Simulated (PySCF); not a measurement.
# r2SCAN/aug-cc-pVDZ run of C2H2O (oxirene)

What is the vertical ionisation energy of C2H2O (oxirene) at r2SCAN/aug-cc-pVDZ? Input form: a Python script.

Program for the calculation: PySCF 2.14.0.

1 further run of the same task is left out (set aside as unsound or not needed).

**1. The system as given**

C2H2O has 5 atoms, charge 0, and is taken as a singlet. SMILES: `C1=CO1`. The shape is that of a PBE0-D4/def2-TZVP optimisation.

Bond lengths: C1–C2 1.260 Å, C1–O3 1.481 Å, C2–O3 1.480 Å, C1–H4 1.071 Å, C2–H5 1.071 Å. Angles: C1–C2–O3 64.8°, C2–C1–O3 64.8°, C1–O3–C2 50.4°, C1–C2–H5 162.0°, O3–C2–H5 133.2°, C2–C1–H4 162.0°, O3–C1–H4 133.2°.

**2. A single-point energy at r2SCAN/aug-cc-pVDZ**

File run.py:

```python
# C1=CO1
from pyscf import gto, dft

molecule = gto.M(
    atom=[
    ('C', (-0.550820, -0.179980, -0.281690)),
    ('C', (0.460490, 0.413850, 0.178260)),
    ('O', (0.401180, -1.038480, 0.459010)),
    ('H', (-1.479160, -0.375050, -0.779730)),
    ('H', (1.168330, 1.179640, 0.424140)),
],
    verbose=3,
    max_memory=1860,
    spin=0,
    basis='aug-cc-pvdz',
)

mf = dft.RKS(molecule)
mf.xc = 'r2scan'
mf.conv_tol = 1e-10
mf.grids.level = 5
mf.kernel()
if not mf.converged:
    mf = mf.newton().run(mf.mo_coeff, mf.mo_occ)

energy = mf.e_tot
print(f'total energy: {energy:.8f} hartree')
```

Command:

```
$ OMP_NUM_THREADS=1 python run.py
```

Standard output:

```text
converged SCF energy = -152.407807945923
total energy: -152.40780795 hartree
```

Run time: 35 s. Hardware: 1 thread of Arm Neoverse V1, shared host; peak memory 0.46 GiB.

**3. The doublet cation at the same level**

File input.xyz:

```xyz
5

C     -0.550820    -0.179980    -0.281690
C      0.460490     0.413850     0.178260
O      0.401180    -1.038480     0.459010
H     -1.479160    -0.375050    -0.779730
H      1.168330     1.179640     0.424140
```

File calc.py:

```python
from pyscf import gto, dft

system = gto.M(
    atom='input.xyz',
    max_memory=1860,
    spin=1,
    charge=1,
    basis='aug-cc-pvdz',
    verbose=4,
)

calc0 = dft.UKS(system, xc='r2scan')
calc0.conv_tol = 1e-10
calc0.grids.level = 5
calc0.kernel()
if not calc0.converged:
    calc0 = calc0.newton().run(calc0.mo_coeff, calc0.mo_occ)

e_tot = calc0.e_tot
print('Final energy', e_tot)
```

Command:

```
$ OMP_NUM_THREADS=1 python calc.py
```

Standard output:

```text
PySCF version 2.14.0

[INPUT] num. atoms = 5
[INPUT] num. electrons = 21
[INPUT] charge = 1
[INPUT] spin (= nelec alpha-beta = 2S) = 1
[INPUT] symmetry False subgroup None
[INPUT] Mole.unit = angstrom
[INPUT] Symbol           X                Y                Z      unit          X                Y                Z       unit  Magmom
[INPUT]  1 C     -0.550820000000  -0.179980000000  -0.281690000000 AA   -1.040898943933  -0.340112907899  -0.532316952029 Bohr   0.0
[INPUT]  2 C      0.460490000000   0.413850000000   0.178260000000 AA    0.870199983101   0.782063156651   0.336862578965 Bohr   0.0
[INPUT]  3 O      0.401180000000  -1.038480000000   0.459010000000 AA    0.758120326653  -1.962442785838   0.867403188437 Bohr   0.0
[INPUT]  4 H     -1.479160000000  -0.375050000000  -0.779730000000 AA   -2.795207294412  -0.708741783018  -1.473476151107 Bohr   0.0
[INPUT]  5 H      1.168330000000   1.179640000000   0.424140000000 AA    2.207823723113   2.229196525582   0.801508438473 Bohr   0.0

nuclear repulsion = 61.8887488414422
number of shells = 34
number of NR pGTOs = 127
number of NR cGTOs = 87
basis = aug-cc-pvdz
ecp = {}

******** <class 'pyscf.dft.uks.UKS'> ********
method = UKS
initial guess = minao
damping factor = 0
level_shift factor = 0
DIIS = <class 'pyscf.scf.diis.CDIIS'>
diis_start_cycle = 1
diis_space = 8
diis_damp = 0
SCF conv_tol = 1e-10
SCF conv_tol_grad = None
SCF max_cycles = 50
direct_scf = True
direct_scf_tol = 1e-13
number electrons alpha = 11  beta = 10
XC library pyscf.dft.libxc version 7.0.0
    S. Lehtola, C. Steigemann, M. J.T. Oliveira, and M. A.L. Marques.,  SoftwareX 7, 1–5 (2018)
XC functionals = r2scan
    J. W. Furness, A. D. Kaplan, J. Ning, J. P. Perdew, and J. Sun.,  J. Phys. Chem. Lett. 11, 8208-8215 (2020)
    J. W. Furness, A. D. Kaplan, J. Ning, J. P. Perdew, and J. Sun.,  J. Phys. Chem. Lett. 11, 9248-9248 (2020)
    J. W. Furness, A. D. Kaplan, J. Ning, J. P. Perdew, and J. Sun.,  J. Phys. Chem. Lett. 11, 8208-8215 (2020)
    J. W. Furness, A. D. Kaplan, J. Ning, J. P. Perdew, and J. Sun.,  J. Phys. Chem. Lett. 11, 9248-9248 (2020)
radial grids:
    Treutler-Ahlrichs [JCP 102, 346 (1995); DOI:10.1063/1.469408] (M4) radial grids

becke partition: Becke, JCP 88, 2547 (1988); DOI:10.1063/1.454033
pruning grids: <function nwchem_prune>
grids dens level: 5
symmetrized grids: False
atomic radii adjust function: <function treutler_atomic_radii_adjust>
small_rho_cutoff = 0
Set gradient conv threshold to 1e-05
tot grids = 176016
init E= -152.80066633379
[... the frontier-level lines of each cycle are left out ...]

cycle= 1 E= -152.048619947631  delta_E= 0.752  |g|= 0.294  |ddm|= 3.28
cycle= 2 E= -151.815318526304  delta_E= 0.233  |g|= 0.799  |ddm|= 1.29
cycle= 3 E= -152.092878223782  delta_E= -0.278  |g|= 0.0653  |ddm|= 0.724
cycle= 4 E= -152.094549566443  delta_E= -0.00167  |g|= 0.0297  |ddm|= 0.173
cycle= 5 E= -152.094957612382  delta_E= -0.000408  |g|= 0.00575  |ddm|= 0.0293
cycle= 6 E= -152.094981054934  delta_E= -2.34e-05  |g|= 0.0022  |ddm|= 0.00953
cycle= 7 E= -152.094984865291  delta_E= -3.81e-06  |g|= 0.000523  |ddm|= 0.00413
cycle= 8 E= -152.094985025362  delta_E= -1.6e-07  |g|= 0.000433  |ddm|= 0.00122
cycle= 9 E= -152.094985123185  delta_E= -9.78e-08  |g|= 0.000173  |ddm|= 0.000689
cycle= 10 E= -152.094985142537  delta_E= -1.94e-08  |g|= 1.72e-05  |ddm|= 0.000269
cycle= 11 E= -152.094985142895  delta_E= -3.58e-10  |g|= 5.71e-06  |ddm|= 7.54e-05
cycle= 12 E= -152.09498514291  delta_E= -1.53e-11  |g|= 9.26e-07  |ddm|= 1.39e-05
Extra cycle  E= -152.09498514291  delta_E= -1.71e-13  |g|= 1.79e-06  |ddm|= 3.99e-06
converged SCF energy = -152.09498514291  <S^2> = 0.75537436  2S+1 = 2.0053672
Final energy -152.09498514291025
```

Run time: 49 s. Hardware: 1 thread of Arm Neoverse V1, shared host; peak memory 0.49 GiB.

**4. What came out**

Level: r2SCAN/aug-cc-pVDZ.

| quantity | value |
| --- | --- |
| singlet C2H2O: total energy | -152.40781 Eh |
| singlet C2H2O: dipole moment | 2.25 D |
| singlet C2H2O: HOMO energy | -4.63 eV |
| singlet C2H2O: LUMO energy | -1.29 eV |
| singlet C2H2O: HOMO–LUMO gap | 3.34 eV |
| doublet cation: total energy | -152.09499 Eh |
| doublet cation: HOMO energy (highest over α and β) | -14.77 eV |
| doublet cation: LUMO energy (lowest over α and β) | -12.37 eV |
| doublet cation: ⟨S²⟩ | 0.755 |
| vertical ionisation energy (to the doublet cation) | 8.512 eV |

**Reading.** Removing an electron at fixed nuclei costs 8.51 eV (821 kJ/mol). −ε(HOMO) before ionisation, 4.63 eV, is 3.88 eV below this ionisation energy. Mulliken charges (singlet C2H2O) run from -0.63 on O3 to +0.61 on C1; in a basis this large or diffuse they mean little. Mulliken charges (doublet cation) run from -0.29 on O3 to +0.83 on C1; in a basis this large or diffuse they mean little.
